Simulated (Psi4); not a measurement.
**C4H6 (1-methylcyclopropene) at B3LYP/6-31G(d) (spherical functions)**

Aim: the vertical ionisation energy of C4H6 (1-methylcyclopropene) at B3LYP/6-31G* (spherical functions), from 2 runs. 

The results are computed with Psi4 1.11.

1 further run of the same task is left out (set aside as unsound or not needed). Runs told in other sessions of the task aren't counted.

**Experimental background.**

NIST CCCBDB quotes, for the gas: dipole moment 0.84 D.

The results are compared with them further down.

**1. Starting point**

The species is C4H6 (10 atoms), meant as a singlet with charge 0. SMILES: `CC1=CC1`. The coordinates come from a PBE0-D4/def2-TZVP relaxation.

Bond lengths: C1–C2 1.466 Å, C2–C3 1.289 Å, C2–C4 1.499 Å, C3–C4 1.499 Å, C1–H5 1.091 Å, C1–H6 1.094 Å, C1–H7 1.094 Å, C3–H8 1.077 Å, C4–H9 1.092 Å, C4–H10 1.092 Å. Some angles: C1–C2–C3 152.0°, C1–C2–C4 143.5°, C3–C2–C4 64.5°, C2–C3–C4 64.5°, C2–C4–C3 50.9°, C2–C1–H5 111.7°, C2–C1–H6 110.4°, C2–C1–H7 110.4°, C2–C3–H8 150.2°, C4–C3–H8 145.2°.

**2. Energy and forces at B3LYP/6-31G(d) (spherical functions)**

The input, job.json:

```json
{
  "schema_name": "qcschema_input",
  "schema_version": 1,
  "molecule": {
    "schema_name": "qcschema_molecule",
    "schema_version": 2,
    "symbols": ["C", "C", "C", "C", "H", "H", "H", "H", "H", "H"],
    "geometry": [-1.98799188, 1.44460114, -1.31524938, -0.14643488, -0.24919818, -0.12400383, 0.74500563, -2.4660737, 0.34918359, 2.15802944, -0.30940486, 1.52139961, -3.39311664, 0.39774955, -2.40282456, -2.96138981, 2.57184167, 0.11893936, -1.03109127, 2.77784071, -2.57288102, 0.65673652, -4.48743814, 0.13556895, 1.97808972, 0.05580361, 3.54457819, 3.98218207, 0.2642971, 0.74525129],
    "molecular_charge": 0,
    "molecular_multiplicity": 1,
    "fix_symmetry": "c1",
    "fix_com": true,
    "fix_orientation": true
  },
  "driver": "gradient",
  "model": {
    "method": "b3lyp",
    "basis": "6-31G*"
  },
  "keywords": {
    "reference": "rks",
    "puream": true,
    "e_convergence": 1e-09,
    "d_convergence": 1e-08,
    "scf_type": "pk",
    "dft_radial_points": 99,
    "dft_spherical_points": 590,
    "scf_properties": ["MAYER_INDICES", "MULLIKEN_CHARGES", "DIPOLE"]
  }
}
```

Run with:

```
$ psi4 --qcschema job.json -n 1 --memory 2200MB
```

stdout:

```text
[...]
  Running in c1 symmetry.
[...]
  Nuclear repulsion =  108.734770454525190
[...]
  Multiplicity = 1
[...]
  Nalpha       = 15
  Nbeta        = 15
[...]
    Number of basis functions: 68
[...]
   @RKS iter   1:  -155.64071549723622   -1.04017e-01   1.06699e-02 DIIS/ADIIS
[...]
   @RKS iter  11:  -155.94122717305802   -1.84741e-12   6.64121e-09 DIIS
[...]
    Orbital Energies [Eh]
    ---------------------
    Doubly Occupied:
       1A    -10.191057     2A    -10.184626     3A    -10.178522
       4A    -10.176730     5A     -0.865266     6A     -0.731522
       7A     -0.585371     8A     -0.528591     9A     -0.463772
      10A     -0.440857    11A     -0.426542    12A     -0.402096
      13A     -0.324095    14A     -0.278608    15A     -0.233733
[...]
  @RKS Final Energy:  -155.94122717305802
   => Energetics <=
    Nuclear Repulsion Energy =            108.7347704545251901
    One-Electron Energy =                -423.3898644001255889
    Two-Electron Energy =                 178.0974471478908185
    DFT Exchange-Correlation Energy =     -19.3835803753484370
    Empirical Dispersion Energy =           0.0000000000000000
    VV10 Nonlocal Energy =                  0.0000000000000000
    Total Energy =                       -155.9412271730580244
[...]
 Multipole Moments:
 ------------------------------------------------------------------------------------
     Multipole            Electronic (a.u.)      Nuclear  (a.u.)        Total (a.u.)
 ------------------------------------------------------------------------------------
 L = 1.  Multiply by 2.5417464519 to convert [e a0] to [Debye]
 Dipole X            :         -4.1284874            3.8430605           -0.2854270
 Dipole Y            :          7.9688772           -7.9003591            0.0685181
 Dipole Z            :         -2.3555687            2.1566122           -0.1989565
 Magnitude           :                                                    0.3546082
[...]
  Mulliken Charges: (a.u.)
   Center  Symbol    Alpha    Beta     Spin     Total
       1     C     3.26828  3.26828  0.00000 -0.53656
       2     C     2.90819  2.90819  0.00000  0.18362
       3     C     3.09141  3.09141  0.00000 -0.18283
       4     C     3.17176  3.17176  0.00000 -0.34352
       5     H     0.41739  0.41739  0.00000  0.16521
       6     H     0.41566  0.41566  0.00000  0.16867
       7     H     0.41568  0.41568  0.00000  0.16865
       8     H     0.43379  0.43379  0.00000  0.13243
       9     H     0.43892  0.43892  0.00000  0.12216
      10     H     0.43891  0.43891  0.00000  0.12217
[...]
  -Total Gradient:
     Atom            X                  Y                   Z
    ------   -----------------  -----------------  -----------------
       1        0.002434461409    -0.002806213766     0.001526541875
       2        0.003750424931    -0.003877614158     0.002380063122
       3       -0.001846797632     0.010665600562    -0.000513494949
       4       -0.004133664634    -0.001151950091    -0.003038758898
       5        0.002140848404     0.000673998283     0.001584703479
       6        0.001802887106    -0.001690296219    -0.001196196802
       7       -0.000428937235    -0.001929229143     0.001919665418
       8        0.000229679475     0.002412979327     0.000343490859
       9       -0.000986990343    -0.001046165215    -0.002884376021
      10       -0.002961603740    -0.001251250670    -0.000121424655
[...]
```

Wall time 13 s (1 thread of Intel Xeon 6975P-C (Granite Rapids), shared host); peak memory 1.3 GiB.

**3. The doublet cation: a single-point energy at UB3LYP/6-31G(d) (spherical functions)**

The input, run.py:

```python
import psi4

psi4.set_memory(2200000000)
psi4.set_num_threads(1)
psi4.core.set_output_file('c4h6.out', False)

m = psi4.geometry("""
1 2
C     -1.98799188     1.44460114    -1.31524938
C     -0.14643488    -0.24919818    -0.12400383
C      0.74500563    -2.46607370     0.34918359
C      2.15802944    -0.30940486     1.52139961
H     -3.39311664     0.39774955    -2.40282456
H     -2.96138981     2.57184167     0.11893936
H     -1.03109127     2.77784071    -2.57288102
H      0.65673652    -4.48743814     0.13556895
H      1.97808972     0.05580361     3.54457819
H      3.98218207     0.26429710     0.74525129
units au
symmetry c1
""")

psi4.set_options({
    'basis': '6-31G*',
    'reference': 'uks',
    'puream': True,
    'e_convergence': 1e-09,
    'd_convergence': 1e-08,
    'scf_type': 'pk',
    'dft_radial_points': 99,
    'dft_spherical_points': 590,
    'maxiter': 100,
})

e, wfn = psi4.energy('b3lyp', return_wfn=True)
print(f'total energy {e:.8f} hartree = {e * 27.211386:.5f} eV')
for k, v in sorted(psi4.core.scalar_variables().items()):
    print(f'{k:45s} {v:18.10f}')
```

Run with:

```
$ python run.py
```

c4h6.out:

```text
[...]
  Running in c1 symmetry.
[...]
  Nuclear repulsion =  108.734770454525190
[...]
  Multiplicity = 2
[...]
  Nalpha       = 15
  Nbeta        = 14
[...]
    Number of basis functions: 68
[...]
   @UKS iter   1:  -155.45005798825866    8.66406e-02   8.08311e-03 DIIS/ADIIS
[...]
   @UKS iter  13:  -155.61141894394214   -9.94760e-13   4.59034e-09 DIIS
[...]
   @S^2 Observed:                7.525471277E-01
[...]
    Orbital Energies [Eh]
    ---------------------
    Alpha Occupied:
       1A    -10.501985     2A    -10.491913     3A    -10.441837
       4A    -10.400476     5A     -1.171328     6A     -0.965937
       7A     -0.864611     8A     -0.796407     9A     -0.716851
      10A     -0.711548    11A     -0.657996    12A     -0.633247
      13A     -0.592151    14A     -0.539543    15A     -0.531414
    Alpha Virtual:
      16A     -0.258663    17A     -0.103524    18A     -0.081156
      19A     -0.069596    20A     -0.062504    21A     -0.034979
      22A     -0.014227    23A     -0.010218    24A     -0.008305
      25A      0.039920    26A      0.147902    27A      0.238596
[...]
  @UKS Final Energy:  -155.61141894394214
   => Energetics <=
    Nuclear Repulsion Energy =            108.7347704545251901
    One-Electron Energy =                -415.5709778417145799
    Two-Electron Energy =                 170.3382687009780909
    DFT Exchange-Correlation Energy =     -19.1134802577308207
    Empirical Dispersion Energy =           0.0000000000000000
    VV10 Nonlocal Energy =                  0.0000000000000000
    Total Energy =                       -155.6114189439421409
  UHF NO Occupations:
  HONO-2 :   13  A 1.9996614
  HONO-1 :   14  A 1.9995601
[...]
 Multipole Moments:
 ------------------------------------------------------------------------------------
     Multipole            Electronic (a.u.)      Nuclear  (a.u.)        Total (a.u.)
 ------------------------------------------------------------------------------------
 L = 1.  Multiply by 2.5417464519 to convert [e a0] to [Debye]
 Dipole X            :          0.9774491           -0.8465822            0.1308669
 Dipole Y            :         -1.9085379            1.7403968           -0.1681411
 Dipole Z            :          0.5566810           -0.4751089            0.0815720
 Magnitude           :                                                    0.2281482
[...]
```

Standard output:

```text
total energy -155.61141894 hartree = -4234.40239 eV
CURRENT ENERGY                                   -155.6114189439
CURRENT REFERENCE ENERGY                         -155.6114189439
DD SOLVATION ENERGY                                 0.0000000000
DFT FUNCTIONAL TOTAL ENERGY                      -155.6114189439
DFT TOTAL ENERGY                                 -155.6114189439
DFT VV10 ENERGY                                     0.0000000000
DFT XC ENERGY                                     -19.1134802577
GRID ELECTRONS ALPHA                               15.0000000616
GRID ELECTRONS BETA                                14.0000000494
GRID ELECTRONS TOTAL                               29.0000001110
NUCLEAR REPULSION ENERGY                          108.7347704545
ONE-ELECTRON ENERGY                              -415.5709778417
PCM POLARIZATION ENERGY                             0.0000000000
PE ENERGY                                           0.0000000000
SCF ITERATION ENERGY                             -155.6114189439
SCF ITERATIONS                                     13.0000000000
SCF TOTAL ENERGY                                 -155.6114189439
TWO-ELECTRON ENERGY                               170.3382687010
XC GRID RADIAL POINTS                              99.0000000000
XC GRID SPHERICAL POINTS                          590.0000000000
XC GRID TOTAL POINTS                           548207.0000000000
```

Run time: 18 s. Hardware: 1 thread of Intel Xeon 6975P-C (Granite Rapids), shared host; peak memory 1.3 GiB.

**4. Summary of results**

Level: B3LYP/6-31G* (spherical functions).

| quantity | value |
| --- | --- |
| singlet C4H6: total energy | -155.94123 Eh |
| singlet C4H6: dipole moment | 0.90 D |
| singlet C4H6: HOMO energy | -6.36 eV |
| singlet C4H6: LUMO energy | 0.85 eV |
| singlet C4H6: HOMO–LUMO gap | 7.21 eV |
| singlet C4H6: largest force on an atom | 0.557 eV/Å |
| doublet cation: total energy | -155.61142 Eh |
| doublet cation: HOMO energy (highest over α and β) | -14.46 eV |
| doublet cation: LUMO energy (lowest over α and β) | -11.57 eV |
| doublet cation: ⟨S²⟩ | 0.753 |
| vertical ionisation energy (to the doublet cation) | 8.975 eV |

In words: The vertical ionisation energy comes to 8.97 eV (207 kcal/mol). The largest force (singlet C4H6) is 0.56 eV/Å: the shape isn't a stationary point for this species at this level. −ε(HOMO) before ionisation, 6.36 eV, is 2.61 eV below this ionisation energy. Mulliken charges (singlet C4H6) run from -0.54 on C1 to +0.18 on C2; they depend strongly on the basis. At B3LYP/6-31G*: Experiment gives 0.84 D for the dipole moment (NIST CCCBDB), so the computed value is 0.06 D (7 %) too high.
